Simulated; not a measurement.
# B₂+ (quartet): from Hartree-Fock to the top rungs at distance B1–B2 = 3.012 Å, cc-pVTZ, part 2 of 2

Gaussian basis; cc-pVTZ, core rule «outside noble gas», up to 2 orbitals frozen. The steps go on from the part before.

## 8. CCSDT(Q) on UHF

in.yaml reads:

```yaml
crystal:
  periodic: [false, false, false]
  atoms:
    - {symbol: B, position_ang: [0.000000, 0.000000, 0.000000]}
    - {symbol: B, position_ang: [0.000000, 0.000000, 3.012000]}
basis:
  gaussian: {orbitals: cc-pVTZ}
total_charge: 1
magnetization: {spin_polarized: true, initial_magnetization: 3}
correlation: {method: ccsdt_q, electrons: outside_noble_gas}
```

The run is started by

```console
dft run in.yaml --threads 1 --pin off --events-out ev --progress --plain --max-ram 2393MiB
```

Output (excerpt; [...] marks lines left out):

```text
Functional definition: HF
  name "HF"
  cite "Fock, Z. Phys. 61, 126 (1930) doi:10.1007/BF01340294"
  parent pbe
[...]
676 factors; integrals over basis functions are off by at most 1.2e-7 eV
[...]
mean field -1325.65937771 eV, -48.7170835666 hartree, gradient 1.2e-6 eV, S^2 3.827839; 26 other end points of the search recorded, 0 dependent functions left out
determinant -1325.65937771 eV, -48.7170835666 hartree, with singles and doubles -1327.87198759 eV, -48.7983954801 hartree
determinant -1324.77945225 eV, -48.6847469026 hartree, with singles and doubles -1327.03488881 eV, -48.7676326673 hartree
determinant -1324.62823907 eV, -48.6791899204 hartree, with singles and doubles -1326.65297890 eV, -48.7535977369 hartree
determinant -1324.58609748 eV, -48.6776412457 hartree, with singles and doubles -1326.51699075 eV, -48.7486002645 hartree
[...]
determinant -1324.58609748 eV, -48.6776412457 hartree, with singles and doubles -1326.48972522 eV, -48.7475982748 hartree
determinant -1324.29604743 eV, -48.6669821030 hartree, with singles and doubles -1326.75733888 eV, -48.7574328956 hartree
determinant -1324.01909816 eV, -48.6568044051 hartree, with singles and doubles -1326.14207448 eV, -48.7348223458 hartree
determinant -1322.92147259 eV, -48.6164674093 hartree, with singles and doubles -1327.28135014 eV, -48.7766899541 hartree
2 core orbitals not correlated: weight in the atoms' cores, before any rotation towards them, 1.000 or more for the frozen orbitals, at most 0.000 for the correlated occupied ones
reference -1325.65937771 eV, -48.7170835666 hartree; 4, 1 occupied and 54, 57 virtual orbitals, 676 factors
second order -1.35072495 eV of doubles, -0.00000000 eV of singles
cycle   1  -1.74146605 eV  change   -3.9e-1 eV  update   7.8e-2
[...]
cycle  44  -2.32152461 eV  change    9.9e-8 eV  update   7.8e-8
perturbative correction -0.02201814 eV, -0.0008091518 hartree
Total energy: -1328.00292046 eV, -48.8032071743 hartree
```

Wall time 44 s (1 thread of Arm Neoverse V1, shared host); peak memory 0.34 GiB.

From the report: ⟨S²⟩ of the determinant 3.828 (pure quartet: 3.75); correlation -2.3435 eV; T1 0.098; largest double amplitude 0.48.

## 9. CASSCF and MRCISD+Q, 5 electrons in 5 orbitals

in.yaml reads:

```yaml
crystal:
  periodic: [false, false, false]
  atoms:
    - {symbol: B, position_ang: [0.000000, 0.000000, 0.000000]}
    - {symbol: B, position_ang: [0.000000, 0.000000, 3.012000]}
basis:
  gaussian: {orbitals: cc-pVTZ}
total_charge: 1
magnetization: {spin_polarized: false, initial_magnetization: 3}
correlation: {method: fic_mrcisd_q, electrons: outside_noble_gas, active_space: {window: {electrons: 5, orbitals: 5}}}
```

Launched as before.

Output (excerpt; [...] marks lines left out):

```text
Functional definition: HF
  name "HF"
  cite "Fock, Z. Phys. 61, 126 (1930) doi:10.1007/BF01340294"
  parent pbe
[...]
354 factors; integrals over basis functions are off by at most 1.0e-3 eV
[...]
mean field -1325.51909313 eV, -48.7119282034 hartree, gradient 2.6e-6 eV, S^2 3.750000; 16 other end points of the search recorded, 0 dependent functions left out
reference -1323.91492334 eV, -48.6529760510 hartree; 6, 3 occupied and 54, 57 virtual orbitals, 354 factors
state -1326.13548686 eV, -48.7345802551 hartree
contracted CI cycle   1: correlation 0.00000000 eV, 0.0000000000 hartree, residual 7.81e0 eV
contracted CI cycle   2: correlation -1.37409125 eV, -0.0504969219 hartree, residual 2.92e0 eV
contracted CI cycle   3: correlation -1.57372476 eV, -0.0578333180 hartree, residual 1.20e0 eV
contracted CI cycle   4: correlation -1.60420683 eV, -0.0589535137 hartree, residual 4.47e-1 eV
[...]
contracted CI cycle   6: correlation -1.60954129 eV, -0.0591495513 hartree, residual 1.05e-1 eV
contracted CI cycle   7: correlation -1.60990507 eV, -0.0591629203 hartree, residual 5.88e-2 eV
contracted CI cycle   8: correlation -1.61001619 eV, -0.0591670038 hartree, residual 3.14e-2 eV
contracted CI cycle   9: correlation -1.61004873 eV, -0.0591681996 hartree, residual 1.78e-2 eV
contracted CI cycle  10: correlation -1.61005816 eV, -0.0591685459 hartree, residual 9.11e-3 eV
contracted CI cycle  11: correlation -1.61006056 eV, -0.0591686342 hartree, residual 4.66e-3 eV
contracted CI cycle  12: correlation -1.61006127 eV, -0.0591686604 hartree, residual 2.44e-3 eV
contracted CI cycle  13: correlation -1.61006147 eV, -0.0591686677 hartree, residual 1.33e-3 eV
contracted CI cycle  14: correlation -1.61006151 eV, -0.0591686692 hartree, residual 5.33e-4 eV
state -1326.13548686 eV, -48.7345802551 hartree; corrected -1327.87470451 eV, -48.7984953250 hartree
Total energy: -1327.87470451 eV, -48.7984953250 hartree
```

It took 4.2 s on 1 thread of Arm Neoverse V1, shared host.

From the report: 12 determinants; active occupations 1.92, 1.00, 1.00, 1.00, 0.09.

## 10. CASSCF and NEVPT2, 5 electrons in 5 orbitals

Changes to in.yaml since step 9:

```diff
@@ -9,2 +9,2 @@
 magnetization: {spin_polarized: false, initial_magnetization: 3}
-correlation: {method: fic_mrcisd_q, electrons: outside_noble_gas, active_space: {window: {electrons: 5, orbitals: 5}}}
+correlation: {method: sc_nevpt2, electrons: outside_noble_gas, active_space: {window: {electrons: 5, orbitals: 5}}}
```

Launched as before.

Output (excerpt; [...] marks lines left out):

```text
Functional definition: HF
  name "HF"
  cite "Fock, Z. Phys. 61, 126 (1930) doi:10.1007/BF01340294"
  parent pbe
[...]
354 factors; integrals over basis functions are off by at most 1.0e-3 eV
[...]
mean field -1325.51909313 eV, -48.7119282034 hartree, gradient 2.6e-6 eV, S^2 3.750000; 16 other end points of the search recorded, 0 dependent functions left out
reference -1323.91492334 eV, -48.6529760510 hartree; 6, 3 occupied and 54, 57 virtual orbitals, 354 factors
state -1326.13548686 eV, -48.7345802551 hartree
state -1326.13548686 eV, -48.7345802551 hartree; corrected -1326.98723897 eV, -48.7658815678 hartree
Total energy: -1326.98723897 eV, -48.7658815678 hartree
```

Wall time 3.7 s (1 thread of Arm Neoverse V1, shared host).

From the report: 12 determinants; active occupations 1.92, 1.00, 1.00, 1.00, 0.09.

## 11. Full CI

Changes to in.yaml since step 10:

```diff
@@ -9,2 +9,2 @@
 magnetization: {spin_polarized: false, initial_magnetization: 3}
-correlation: {method: sc_nevpt2, electrons: outside_noble_gas, active_space: {window: {electrons: 5, orbitals: 5}}}
+correlation: {method: fci, electrons: outside_noble_gas}
```

Launched as before.

Output (excerpt; [...] marks lines left out):

```text
Functional definition: HF
  name "HF"
  cite "Fock, Z. Phys. 61, 126 (1930) doi:10.1007/BF01340294"
  parent pbe
[...]
676 factors; integrals over basis functions are off by at most 1.2e-7 eV
[...]
mean field -1325.51910291 eV, -48.7119285627 hartree, gradient 1.8e-6 eV, S^2 3.750000; 17 other end points of the search recorded, 0 dependent functions left out
[...]
determinant -1323.91493471 eV, -48.6529764688 hartree, with singles and doubles -1326.48008380 eV, -48.7472439591 hartree
determinant -1323.77458829 eV, -48.6478188328 hartree, with singles and doubles -1326.13097731 eV, -48.7344145323 hartree
determinant -1322.84841565 eV, -48.6137826162 hartree, with singles and doubles -1327.27636890 eV, -48.7765068969 hartree
2 core orbitals not correlated: weight in the atoms' cores, before any rotation towards them, 1.000 or more for the frozen orbitals, at most 0.000 for the correlated occupied ones
reference -1323.91493471 eV, -48.6529764688 hartree; 4, 1 occupied and 54, 57 virtual orbitals, 676 factors
state -1328.01726106 eV, -48.8037341817 hartree
2 core orbitals not correlated: weight in the atoms' cores, before any rotation towards them, 1.000 or more for the frozen orbitals, at most 0.000 for the correlated occupied ones
state -1328.01855517 eV, -48.8037817393 hartree
Total energy: -1328.01855517 eV, -48.8037817393 hartree
```

It took 12 min on 1 thread of Arm Neoverse V1, shared host; peak memory 0.76 GiB.

From the report: 3,075,870 determinants, symmetry B2g.

## 12. Natural occupations

Natural occupations of the FCI state about the gap (report; correlated orbitals 1 to 10): 1.643, 1.208, 0.942, 0.773, 0.261, 0.081, 0.027, 0.025, 0.007, 0.006. The count of effectively unpaired electrons, Σ n²(2 − n)², is 3.39; a single determinant of this spin has 3.

## 13. All levels against the top one

The yardstick is full CI for this spin, exact in this basis with these frozen cores. Rows without a time are mean-field rows or come out of runs for another level: lower rungs of the coupled-cluster runs, CASSCF and MRCISD of the multireference runs, or the Hartree-Fock search. The times of RCCSD(T), UCCSD(T) include forces.

Differences are taken before rounding.

```
       method  energy from the lowest ROHF (kcal/mol)  from FCI (kcal/mol)    time
          ROHF                                   0.00               +57.64        
          UHF                                  -3.23               +54.40        
         RMP2                                 -34.51               +23.13        
         UMP2                                 -34.38               +23.26        
         CISD                                 -52.52                +5.12   2.6 s
        RCCSD                                 -53.42                +4.22        
        UCCSD                                 -53.46                +4.18        
     RCCSD(T)                                 -54.73                +2.91    10 s
     UCCSD(T)                                 -54.74                +2.90    11 s
      BCCD(T)                                 -54.71                +2.93   7.5 s
       RCCSDT                                 -56.71                +0.93        
       UCCSDT                                 -56.77                +0.87        
    RCCSDT(Q)                                 -57.19                +0.44    36 s
    UCCSDT(Q)                                 -57.28                +0.36    44 s
  CASSCF pair                                 -14.21               +43.42        
  NEVPT2 pair                                 -33.86               +23.78   3.7 s
  MRCISD pair                                 -51.34                +6.30        
MRCISD+Q pair                                 -54.32                +3.32   4.2 s
          FCI                                 -57.64                    0  12 min
```

Among the levels timed on like hardware and quicker than the yardstick, those that no quicker one beats, quickest first: CISD (2.6 s, +5.12 kcal/mol); MRCISD+Q pair (4.2 s, +3.32 kcal/mol); BCCD(T) (7.5 s, +2.93 kcal/mol); RCCSD(T) (10 s, +2.91 kcal/mol); UCCSD(T) (11 s, +2.90 kcal/mol); RCCSDT(Q) (36 s, +0.44 kcal/mol); UCCSDT(Q) (44 s, +0.36 kcal/mol).

## 14. Summary of results

This closing draws on all 2 parts.

| quantity | value |
| --- | --- |
| FCI from the ROHF energy | -2.4995 eV |
| RMP2 from FCI | +23.13 kcal/mol |
| UMP2 from FCI | +23.26 kcal/mol |
| RCCSD from FCI | +4.22 kcal/mol |
| RCCSD(T) from FCI | +2.91 kcal/mol |
| UCCSD(T) from FCI | +2.90 kcal/mol |
| RCCSDT(Q) from FCI | +0.44 kcal/mol |
| UCCSDT(Q) from FCI | +0.36 kcal/mol |
| NEVPT2 pair from FCI | +23.78 kcal/mol |
| MRCISD+Q pair from FCI | +3.32 kcal/mol |
| levels within 1 kcal/mol (43 meV) | RCCSDT, UCCSDT, RCCSDT(Q), UCCSDT(Q) |
| T1 diagnostic | 0.051 |
| effectively unpaired electrons | 3.39 |

RCCSD(T) lands +2.91 kcal/mol from the yardstick (5.0 % of the correlation energy). The occupations show static correlation (3.39 effectively unpaired electrons where one determinant has 3). Of the multireference levels listed MRCISD+Q pair comes nearest in total energy (+3.32 kcal/mol), which doesn't show that its space is the better one. These misses are within one basis, not against nature; the frozen cores of restricted and unrestricted runs differ, which can shift their rows.

Levels on UHF freeze UHF's core orbitals, full CI those of ROHF, so the U rows can settle a little off it for that reason alone.

With open shells the CI space here admits some higher excitations, so it is larger than plain CISD.

For cost: UCCSDT(Q) gets within 0.36 kcal/mol in 44 s, where FCI took 12 min; the quickest level in the cost chart, CISD, takes 2.6 s and misses by 5.12 kcal/mol.
